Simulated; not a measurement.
A calculation on 2H MoTe2 returned lattice constant a 3.501 Å, lattice parameter c 13.730 Å, equilibrium volume per atom 24.29 Å³/atom.

For reference: lattice constant a 3.518 Å (measured, 300 K, not corrected to a static lattice; as tabulated in arXiv:1605.07067); lattice parameter c 13.974 Å (measured, 300 K, not corrected to a static lattice; as tabulated in arXiv:1605.07067).

**Question.** Which level of theory produced these numbers?
A. rVV10
B. RPBE
C. r²SCAN+SOC
D. PBE-D4

**Answer.** D, PBE-D4

The others give: r²SCAN+SOC 3.565 Å, 14.713 Å, 26.99 Å³/atom; RPBE 3.590 Å, 19.064 Å, 35.81 Å³/atom; rVV10 3.598 Å, 14.222 Å, 26.58 Å³/atom.

The equilibrium volumes above come from equation-of-state fits, while a and c are those of the relaxed cell. For RPBE the two volumes differ by about 1 %, since its energy hardly changes with the layer spacing there. Relaxed cells: (PBE-D4 24.29, r²SCAN+SOC 26.99, RPBE 35.47, rVV10 26.57 Å³/atom).

Caveats: for a layered or molecular solid the relaxed cell lies over 5 % above the published volume, where the minimum can be shallow (r²SCAN+SOC, RPBE, rVV10); the cell comes from a level without a dispersion term, which matters for the spacing of layers, chains or molecules (r²SCAN+SOC, RPBE). The program's density-functional and Hartree–Fock values are scalar-relativistic unless marked +SOC, with PAW data made under PBE.
